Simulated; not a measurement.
With r²SCAN in a plane-wave PAW code, SnS in the orthorhombic phase (Pnma; Sn on 4c, S on 4c) relaxes to a = 11.344 Å, b = 3.955 Å, c = 4.553 Å. Sn has 3 nearest neighbours from 2.64 Å (trigonal pyramidal); S has 3 nearest neighbours from 2.64 Å (trigonal pyramidal). Its formation energy from the elements is -0.49 eV/atom, with no fitted shifts.

The Kohn–Sham gap is 1.17 eV (indirect).

Measured, for comparison: gap (eV) 1.08 [compiled measured gap; temperature not stated; as given in Manish Kothakonda, Aaron D. Kaplan, Eric B. Isaacs et al., ACS Materials Au (2022), arXiv:2208.02841] against 1.17 (no spin–orbit coupling). The calculation is for a static lattice.

The r²SCAN relaxation kept the symmetry of its start. A crystal of weakly bound layers computed without a dispersion correction: the cell and the soft elastic constants depend strongly on that. The references are the lowest solids computed at this level, not always the standard phases. Spin–orbit coupling is left out wherever it is not named.

Potentials: the later of the program's two PAW sets.
